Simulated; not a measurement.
# AlSiH₂ (quartet): PBE, r2SCAN, PBE0 over a scan of the distance Si1–Al2, cc-pVDZ, part 2 of 3

Gaussian basis; cc-pVDZ, all electrons in the functionals. The steps go on from the part before.

## Step 17: r2SCAN, 2.990 Å

in.yaml reads:

```yaml
crystal:
  periodic: [false, false, false]
  atoms:
    - {symbol: Si, position_ang: [0.000000, 0.000000, 1.544615]}
    - {symbol: Al, position_ang: [0.000000, 0.000000, -1.445385]}
    - {symbol: H, position_ang: [0.000000, 1.405470, -2.174035]}
    - {symbol: H, position_ang: [0.000000, -1.405470, -2.174035]}
basis:
  gaussian: {orbitals: cc-pVDZ}
magnetization: {spin_polarized: true, initial_magnetization: 3}
hamiltonian: {xc: {name: r2SCAN}}
```

Run with:

```
dft run in.yaml --threads 1 --pin off --events-out ev --progress --plain --max-ram 2393MiB
```

Standard output (excerpt; [...] marks lines left out):

```text
Functional definition: r2SCAN
  name "r2SCAN"
  cite "Furness, Kaplan, Ning, Perdew & Sun, J. Phys. Chem. Lett. 11, 8208 (2020) doi:10.1021/acs.jpclett.0c02405"
  cite "Furness, Kaplan, Ning, Perdew & Sun, J. Phys. Chem. Lett. 11, 9248 (2020) doi:10.1021/acs.jpclett.0c03077"
  parent r2scan
[...]
451 factors; integrals over basis functions are off by at most 1.0e-3 eV
[...]
mean field -14501.44432184 eV, -532.9182493958 hartree, gradient 3.0e-5 eV, S^2 3.752977; 3 other end points of the search recorded, 0 dependent functions left out
reference -14501.44433666 eV, -532.9182499402 hartree; 16, 13 occupied and 30, 33 virtual orbitals, 451 factors
Total energy: -14501.44433666 eV, -532.9182499402 hartree
```

It took 2.7 s on 1 thread of Intel Xeon 6975P-C, shared host.

From the report: ⟨S²⟩ of the determinant 3.753 (pure quartet: 3.75).

From 2.409 Å: +0.623 eV.

## Step 18: r2SCAN, 3.287 Å

in.yaml reads:

```yaml
crystal:
  periodic: [false, false, false]
  atoms:
    - {symbol: Si, position_ang: [0.000000, 0.000000, 1.695488]}
    - {symbol: Al, position_ang: [0.000000, 0.000000, -1.591512]}
    - {symbol: H, position_ang: [0.000000, 1.405470, -2.320162]}
    - {symbol: H, position_ang: [0.000000, -1.405470, -2.320162]}
basis:
  gaussian: {orbitals: cc-pVDZ}
magnetization: {spin_polarized: true, initial_magnetization: 3}
hamiltonian: {xc: {name: r2SCAN}}
```

Launched as before.

Standard output (excerpt; [...] marks lines left out):

```text
Functional definition: r2SCAN
  name "r2SCAN"
  cite "Furness, Kaplan, Ning, Perdew & Sun, J. Phys. Chem. Lett. 11, 8208 (2020) doi:10.1021/acs.jpclett.0c02405"
  cite "Furness, Kaplan, Ning, Perdew & Sun, J. Phys. Chem. Lett. 11, 9248 (2020) doi:10.1021/acs.jpclett.0c03077"
  parent r2scan
[...]
451 factors; integrals over basis functions are off by at most 1.0e-3 eV
[...]
mean field -14501.02412433 eV, -532.9028074221 hartree, gradient 1.9e-5 eV, S^2 3.754165; 4 other end points of the search recorded, 0 dependent functions left out
reference -14501.02413961 eV, -532.9028079833 hartree; 16, 13 occupied and 30, 33 virtual orbitals, 451 factors
Total energy: -14501.02413961 eV, -532.9028079833 hartree
```

It took 3.2 s on 1 thread of Intel Xeon 6975P-C, shared host.

From the report: ⟨S²⟩ of the determinant 3.754 (pure quartet: 3.75).

From 2.409 Å: +1.044 eV.

## Step 19: r2SCAN, 3.944 Å

in.yaml reads:

```yaml
crystal:
  periodic: [false, false, false]
  atoms:
    - {symbol: Si, position_ang: [0.000000, 0.000000, 2.029236]}
    - {symbol: Al, position_ang: [0.000000, 0.000000, -1.914764]}
    - {symbol: H, position_ang: [0.000000, 1.405470, -2.643414]}
    - {symbol: H, position_ang: [0.000000, -1.405470, -2.643414]}
basis:
  gaussian: {orbitals: cc-pVDZ}
magnetization: {spin_polarized: true, initial_magnetization: 3}
hamiltonian: {xc: {name: r2SCAN}}
```

Launched as before.

Standard output (excerpt; [...] marks lines left out):

```text
Functional definition: r2SCAN
  name "r2SCAN"
  cite "Furness, Kaplan, Ning, Perdew & Sun, J. Phys. Chem. Lett. 11, 8208 (2020) doi:10.1021/acs.jpclett.0c02405"
  cite "Furness, Kaplan, Ning, Perdew & Sun, J. Phys. Chem. Lett. 11, 9248 (2020) doi:10.1021/acs.jpclett.0c03077"
  parent r2scan
[...]
451 factors; integrals over basis functions are off by at most 1.0e-3 eV
[...]
mean field -14500.37650225 eV, -532.8790077494 hartree, gradient 1.7e-5 eV, S^2 3.756277; 10 other end points of the search recorded, 0 dependent functions left out
reference -14500.37651834 eV, -532.8790083409 hartree; 16, 13 occupied and 30, 33 virtual orbitals, 451 factors
Total energy: -14500.37651834 eV, -532.8790083409 hartree
```

It took 6 s on 1 thread of Intel Xeon 6975P-C, shared host.

From the report: ⟨S²⟩ of the determinant 3.756 (pure quartet: 3.75).

From 2.409 Å: +1.691 eV.

## Step 20: r2SCAN, 4.490 Å

in.yaml reads:

```yaml
crystal:
  periodic: [false, false, false]
  atoms:
    - {symbol: Si, position_ang: [0.000000, 0.000000, 2.306597]}
    - {symbol: Al, position_ang: [0.000000, 0.000000, -2.183403]}
    - {symbol: H, position_ang: [0.000000, 1.405470, -2.912053]}
    - {symbol: H, position_ang: [0.000000, -1.405470, -2.912053]}
basis:
  gaussian: {orbitals: cc-pVDZ}
magnetization: {spin_polarized: true, initial_magnetization: 3}
hamiltonian: {xc: {name: r2SCAN}}
```

The command is unchanged.

Standard output (excerpt; [...] marks lines left out):

```text
Functional definition: r2SCAN
  name "r2SCAN"
  cite "Furness, Kaplan, Ning, Perdew & Sun, J. Phys. Chem. Lett. 11, 8208 (2020) doi:10.1021/acs.jpclett.0c02405"
  cite "Furness, Kaplan, Ning, Perdew & Sun, J. Phys. Chem. Lett. 11, 9248 (2020) doi:10.1021/acs.jpclett.0c03077"
  parent r2scan
[...]
451 factors; integrals over basis functions are off by at most 1.0e-3 eV
[...]
mean field -14500.12184873 eV, -532.8696494053 hartree, gradient 4.7e-6 eV, S^2 3.757663; 9 other end points of the search recorded, 0 dependent functions left out
reference -14500.12186543 eV, -532.8696500190 hartree; 16, 13 occupied and 30, 33 virtual orbitals, 451 factors
Total energy: -14500.12186543 eV, -532.8696500190 hartree
```

It took 7 s on 1 thread of Intel Xeon 6975P-C, shared host.

From the report: ⟨S²⟩ of the determinant 3.758 (pure quartet: 3.75).

From 2.409 Å: +1.946 eV.

## Step 21: r2SCAN, 5.363 Å

in.yaml reads:

```yaml
crystal:
  periodic: [false, false, false]
  atoms:
    - {symbol: Si, position_ang: [0.000000, 0.000000, 4.386575]}
    - {symbol: Al, position_ang: [0.000000, 0.000000, -0.976425]}
    - {symbol: H, position_ang: [0.000000, 1.405470, -1.705075]}
    - {symbol: H, position_ang: [0.000000, -1.405470, -1.705075]}
basis:
  gaussian: {orbitals: cc-pVDZ}
magnetization: {spin_polarized: true, initial_magnetization: 3}
hamiltonian: {xc: {name: r2SCAN}}
```

The command is unchanged.

Standard output (excerpt; [...] marks lines left out):

```text
Functional definition: r2SCAN
  name "r2SCAN"
  cite "Furness, Kaplan, Ning, Perdew & Sun, J. Phys. Chem. Lett. 11, 8208 (2020) doi:10.1021/acs.jpclett.0c02405"
  cite "Furness, Kaplan, Ning, Perdew & Sun, J. Phys. Chem. Lett. 11, 9248 (2020) doi:10.1021/acs.jpclett.0c03077"
  parent r2scan
[...]
451 factors; integrals over basis functions are off by at most 1.0e-3 eV
[...]
mean field -14499.96750283 eV, -532.8639772982 hartree, gradient 5.5e-6 eV, S^2 3.758774; 9 other end points of the search recorded, 0 dependent functions left out
reference -14499.96752043 eV, -532.8639779449 hartree; 16, 13 occupied and 30, 33 virtual orbitals, 451 factors
Total energy: -14499.96752043 eV, -532.8639779449 hartree
```

Run time: 9 s. Hardware: 1 thread of Intel Xeon 6975P-C, shared host.

From the report: ⟨S²⟩ of the determinant 3.759 (pure quartet: 3.75).

From 2.409 Å: +2.100 eV.

## Step 22: r2SCAN, 6.455 Å

in.yaml reads:

```yaml
crystal:
  periodic: [false, false, false]
  atoms:
    - {symbol: Si, position_ang: [0.000000, 0.000000, 5.205575]}
    - {symbol: Al, position_ang: [0.000000, 0.000000, -1.249425]}
    - {symbol: H, position_ang: [0.000000, 1.405470, -1.978075]}
    - {symbol: H, position_ang: [0.000000, -1.405470, -1.978075]}
basis:
  gaussian: {orbitals: cc-pVDZ}
magnetization: {spin_polarized: true, initial_magnetization: 3}
hamiltonian: {xc: {name: r2SCAN}}
```

Same command.

Standard output (excerpt; [...] marks lines left out):

```text
Functional definition: r2SCAN
  name "r2SCAN"
  cite "Furness, Kaplan, Ning, Perdew & Sun, J. Phys. Chem. Lett. 11, 8208 (2020) doi:10.1021/acs.jpclett.0c02405"
  cite "Furness, Kaplan, Ning, Perdew & Sun, J. Phys. Chem. Lett. 11, 9248 (2020) doi:10.1021/acs.jpclett.0c03077"
  parent r2scan
[...]
451 factors; integrals over basis functions are off by at most 1.0e-3 eV
[...]
mean field -14499.92200006 eV, -532.8623051020 hartree, gradient 6.3e-6 eV, S^2 3.759230; 11 other end points of the search recorded, 0 dependent functions left out
reference -14499.92201864 eV, -532.8623057848 hartree; 16, 13 occupied and 30, 33 virtual orbitals, 451 factors
Total energy: -14499.92201864 eV, -532.8623057848 hartree
```

Run time: 14 s. Hardware: 1 thread of Intel Xeon 6975P-C, shared host.

From the report: ⟨S²⟩ of the determinant 3.759 (pure quartet: 3.75).

From 2.409 Å: +2.146 eV.

## Step 23: r2SCAN, 8.300 Å

in.yaml reads:

```yaml
crystal:
  periodic: [false, false, false]
  atoms:
    - {symbol: Si, position_ang: [0.000000, 0.000000, 6.589325]}
    - {symbol: Al, position_ang: [0.000000, 0.000000, -1.710675]}
    - {symbol: H, position_ang: [0.000000, 1.405470, -2.439325]}
    - {symbol: H, position_ang: [0.000000, -1.405470, -2.439325]}
basis:
  gaussian: {orbitals: cc-pVDZ}
magnetization: {spin_polarized: true, initial_magnetization: 3}
hamiltonian: {xc: {name: r2SCAN}}
output: {forces: true}
```

The command is unchanged.

Standard output:

```text
Functional definition: r2SCAN
  name "r2SCAN"
  cite "Furness, Kaplan, Ning, Perdew & Sun, J. Phys. Chem. Lett. 11, 8208 (2020) doi:10.1021/acs.jpclett.0c02405"
  cite "Furness, Kaplan, Ning, Perdew & Sun, J. Phys. Chem. Lett. 11, 9248 (2020) doi:10.1021/acs.jpclett.0c03077"
  parent r2scan
  parameter k0 = 0.174
  parameter k1 = 0.065
  parameter a1 = 4.9479
  exchange = r2scan_x(k0 = k0, k1 = k1, a1 = a1)
  correlation = r2scan_c
451 factors; integrals over basis functions are off by at most 1.0e-3 eV
mean field evaluation 1: about -14499.2383 eV, gradient 8.0e0 eV
mean field evaluation 2: about -14499.7387 eV, gradient 4.0e0 eV
mean field evaluation 4: about -14499.9143 eV, gradient 1.2e-1 eV
mean field evaluation 8: about -14499.9122 eV, gradient 7.8e-3 eV
mean field evaluation 16: about -14499.9108 eV, gradient 3.2e-1 eV
mean field evaluation 32: about -14499.9122 eV, gradient 5.4e-3 eV
mean field evaluation 64: about -14499.9138 eV, gradient 9.3e-5 eV
mean field evaluation 96: about -14499.9132 eV, gradient 1.3e-2 eV
mean field evaluation 128: about -14499.9126 eV, gradient 1.1e-6 eV
mean field evaluation 160: about -14499.9126 eV, gradient 6.7e-3 eV
mean field evaluation 192: about -14499.9112 eV, gradient 3.2e-1 eV
mean field evaluation 224: about -14499.9132 eV, gradient 2.7e-2 eV
mean field -14499.91379003 eV, -532.8620033889 hartree, gradient 2.1e-10 eV, S^2 3.759314; 13 other end points of the search recorded, 0 dependent functions left out
the calculation of the forces begins
reference -14499.91381027 eV, -532.8620041329 hartree; 16, 13 occupied and 30, 33 virtual orbitals, 451 factors
Total energy: -14499.91381027 eV, -532.8620041329 hartree
Atom 0 at     0.000000     0.000000     6.589325 Å, force     0.000012    -0.000002    -0.000736 eV/Å
Atom 1 at     0.000000     0.000000    -1.710675 Å, force    -0.000153    -0.000137     0.626218 eV/Å
Atom 2 at     0.000000     1.405470    -2.439325 Å, force     0.000070     0.190454    -0.312784 eV/Å
Atom 3 at     0.000000    -1.405470    -2.439325 Å, force     0.000070    -0.190315    -0.312698 eV/Å
Dipole moment:     0.000100    -0.000105     0.020631 e Å
```

Run time: 29 s. Hardware: 1 thread of Intel Xeon 6975P-C, shared host.

From the report: ⟨S²⟩ of the determinant 3.759 (pure quartet: 3.75).

From 2.409 Å: +2.154 eV.

## Step 24: PBE0, 1.966 Å

in.yaml reads:

```yaml
crystal:
  periodic: [false, false, false]
  atoms:
    - {symbol: Si, position_ang: [0.000000, 0.000000, 1.024436]}
    - {symbol: Al, position_ang: [0.000000, 0.000000, -0.941564]}
    - {symbol: H, position_ang: [0.000000, 1.405470, -1.670214]}
    - {symbol: H, position_ang: [0.000000, -1.405470, -1.670214]}
basis:
  gaussian: {orbitals: cc-pVDZ}
magnetization: {spin_polarized: true, initial_magnetization: 3}
hamiltonian: {xc: {name: PBE0}}
output: {orbitals: {seedname: orbitals}}
```

The command is unchanged.

Standard output (excerpt; [...] marks lines left out):

```text
Functional definition: PBE0
  name "PBE0"
  cite "Adamo & Barone, J. Chem. Phys. 110, 6158 (1999) doi:10.1063/1.478522"
  cite "Perdew, Burke & Ernzerhof, Phys. Rev. Lett. 77, 3865 (1996) doi:10.1103/PhysRevLett.77.3865"
  parent pbe
[...]
451 factors; integrals over basis functions are off by at most 8.6e-4 eV
[...]
mean field -14495.63910497 eV, -532.7049116104 hartree, gradient 6.6e-5 eV, S^2 3.751086; 0 other end points of the search recorded, 0 dependent functions left out
reference -14495.63913250 eV, -532.7049126221 hartree; 16, 13 occupied and 30, 33 virtual orbitals, 451 factors
Total energy: -14495.63913250 eV, -532.7049126221 hartree
```

Wall time 0.87 s (1 thread of Intel Xeon 6975P-C, shared host).

From the report: ⟨S²⟩ of the determinant 3.751 (pure quartet: 3.75).

## Step 25: PBE0, 2.137 Å

in.yaml reads:

```yaml
crystal:
  periodic: [false, false, false]
  atoms:
    - {symbol: Si, position_ang: [0.000000, 0.000000, 1.111302]}
    - {symbol: Al, position_ang: [0.000000, 0.000000, -1.025698]}
    - {symbol: H, position_ang: [0.000000, 1.405470, -1.754348]}
    - {symbol: H, position_ang: [0.000000, -1.405470, -1.754348]}
basis:
  gaussian: {orbitals: cc-pVDZ}
magnetization: {spin_polarized: true, initial_magnetization: 3}
hamiltonian: {xc: {name: PBE0}}
output: {forces: true, orbitals: {seedname: orbitals}}
```

Launched as before.

Standard output:

```text
Functional definition: PBE0
  name "PBE0"
  cite "Adamo & Barone, J. Chem. Phys. 110, 6158 (1999) doi:10.1063/1.478522"
  cite "Perdew, Burke & Ernzerhof, Phys. Rev. Lett. 77, 3865 (1996) doi:10.1103/PhysRevLett.77.3865"
  parent pbe
  parameter a = 0.25
  parameter kappa = 0.804
  parameter beta = 0.06672455060314922
  exchange = (1 - a)*pbe_x(kappa = kappa, mu = beta*pi^2/3) + a*exact_x
  correlation = pbe_c(beta = beta)
451 factors; integrals over basis functions are off by at most 8.9e-4 eV
mean field evaluation 1: about -14496.0884 eV, gradient 6.7e0 eV
mean field evaluation 2: about -14496.3552 eV, gradient 4.4e0 eV
mean field evaluation 4: about -14496.6003 eV, gradient 2.1e-1 eV
mean field evaluation 8: about -14496.6539 eV, gradient 3.2e-2 eV
mean field evaluation 16: about -14496.6539 eV, gradient 2.1e-5 eV
mean field -14496.65387972 eV, -532.7422038949 hartree, gradient 2.1e-5 eV, S^2 3.750869; 0 other end points of the search recorded, 0 dependent functions left out
the calculation of the forces begins
reference -14496.65390759 eV, -532.7422049189 hartree; 16, 13 occupied and 30, 33 virtual orbitals, 451 factors
Total energy: -14496.65390759 eV, -532.7422049189 hartree
Atom 0 at     0.000000     0.000000     1.111302 Å, force     0.000000    -0.000000     3.782739 eV/Å
Atom 1 at     0.000000     0.000000    -1.025698 Å, force    -0.000000    -0.000000    -3.449900 eV/Å
Atom 2 at     0.000000     1.405470    -1.754348 Å, force     0.000000     0.142829    -0.166420 eV/Å
Atom 3 at     0.000000    -1.405470    -1.754348 Å, force     0.000000    -0.142829    -0.166420 eV/Å
Dipole moment:    -0.000000     0.000000     0.058971 e Å
```

Run time: 1.1 s. Hardware: 1 thread of Intel Xeon 6975P-C, shared host.

From the report: ⟨S²⟩ of the determinant 3.751 (pure quartet: 3.75).

## Step 26: PBE0, 2.409 Å

in.yaml reads:

```yaml
crystal:
  periodic: [false, false, false]
  atoms:
    - {symbol: Si, position_ang: [0.000000, 0.000000, 1.249328]}
    - {symbol: Al, position_ang: [0.000000, 0.000000, -1.159384]}
    - {symbol: H, position_ang: [0.000000, 1.405470, -1.888034]}
    - {symbol: H, position_ang: [0.000000, -1.405470, -1.888034]}
basis:
  gaussian: {orbitals: cc-pVDZ}
magnetization: {spin_polarized: true, initial_magnetization: 3}
hamiltonian: {xc: {name: PBE0}}
output: {orbitals: {seedname: orbitals}}
```

Launched as before.

Standard output (excerpt; [...] marks lines left out):

```text
Functional definition: PBE0
  name "PBE0"
  cite "Adamo & Barone, J. Chem. Phys. 110, 6158 (1999) doi:10.1063/1.478522"
  cite "Perdew, Burke & Ernzerhof, Phys. Rev. Lett. 77, 3865 (1996) doi:10.1103/PhysRevLett.77.3865"
  parent pbe
[...]
451 factors; integrals over basis functions are off by at most 9.2e-4 eV
[...]
mean field -14497.10446459 eV, -532.7587625833 hartree, gradient 3.4e-5 eV, S^2 3.750850; 0 other end points of the search recorded, 0 dependent functions left out
reference -14497.10449301 eV, -532.7587636276 hartree; 16, 13 occupied and 30, 33 virtual orbitals, 451 factors
Total energy: -14497.10449301 eV, -532.7587636276 hartree
```

Run time: 0.9 s. Hardware: 1 thread of Intel Xeon 6975P-C, shared host.

From the report: ⟨S²⟩ of the determinant 3.751 (pure quartet: 3.75).

## Step 27: PBE0, 2.669 Å

in.yaml reads:

```yaml
crystal:
  periodic: [false, false, false]
  atoms:
    - {symbol: Si, position_ang: [0.000000, 0.000000, 1.381551]}
    - {symbol: Al, position_ang: [0.000000, 0.000000, -1.287449]}
    - {symbol: H, position_ang: [0.000000, 1.405470, -2.016099]}
    - {symbol: H, position_ang: [0.000000, -1.405470, -2.016099]}
basis:
  gaussian: {orbitals: cc-pVDZ}
magnetization: {spin_polarized: true, initial_magnetization: 3}
hamiltonian: {xc: {name: PBE0}}
output: {orbitals: {seedname: orbitals}}
```

Same command.

Standard output (excerpt; [...] marks lines left out):

```text
Functional definition: PBE0
  name "PBE0"
  cite "Adamo & Barone, J. Chem. Phys. 110, 6158 (1999) doi:10.1063/1.478522"
  cite "Perdew, Burke & Ernzerhof, Phys. Rev. Lett. 77, 3865 (1996) doi:10.1103/PhysRevLett.77.3865"
  parent pbe
[...]
451 factors; integrals over basis functions are off by at most 9.5e-4 eV
[...]
mean field -14496.93439795 eV, -532.7525127495 hartree, gradient 2.6e-5 eV, S^2 3.751204; 0 other end points of the search recorded, 0 dependent functions left out
reference -14496.93442692 eV, -532.7525138141 hartree; 16, 13 occupied and 30, 33 virtual orbitals, 451 factors
Total energy: -14496.93442692 eV, -532.7525138141 hartree
```

Run time: 0.99 s. Hardware: 1 thread of Intel Xeon 6975P-C, shared host.

From the report: ⟨S²⟩ of the determinant 3.751 (pure quartet: 3.75).

From 2.409 Å: +0.170 eV.

## Step 28: PBE0, 2.990 Å

in.yaml reads:

```yaml
crystal:
  periodic: [false, false, false]
  atoms:
    - {symbol: Si, position_ang: [0.000000, 0.000000, 1.544615]}
    - {symbol: Al, position_ang: [0.000000, 0.000000, -1.445385]}
    - {symbol: H, position_ang: [0.000000, 1.405470, -2.174035]}
    - {symbol: H, position_ang: [0.000000, -1.405470, -2.174035]}
basis:
  gaussian: {orbitals: cc-pVDZ}
magnetization: {spin_polarized: true, initial_magnetization: 3}
hamiltonian: {xc: {name: PBE0}}
output: {orbitals: {seedname: orbitals}}
```

Same command.

Standard output (excerpt; [...] marks lines left out):

```text
Functional definition: PBE0
  name "PBE0"
  cite "Adamo & Barone, J. Chem. Phys. 110, 6158 (1999) doi:10.1063/1.478522"
  cite "Perdew, Burke & Ernzerhof, Phys. Rev. Lett. 77, 3865 (1996) doi:10.1103/PhysRevLett.77.3865"
  parent pbe
[...]
451 factors; integrals over basis functions are off by at most 1.0e-3 eV
[...]
mean field -14496.48262377 eV, -532.7359103548 hartree, gradient 3.8e-5 eV, S^2 3.751984; 0 other end points of the search recorded, 0 dependent functions left out
reference -14496.48265351 eV, -532.7359114477 hartree; 16, 13 occupied and 30, 33 virtual orbitals, 451 factors
Total energy: -14496.48265351 eV, -532.7359114477 hartree
```

Run time: 0.93 s. Hardware: 1 thread of Intel Xeon 6975P-C, shared host.

From the report: ⟨S²⟩ of the determinant 3.752 (pure quartet: 3.75).

From 2.409 Å: +0.622 eV.

[end of part 2 of 3]
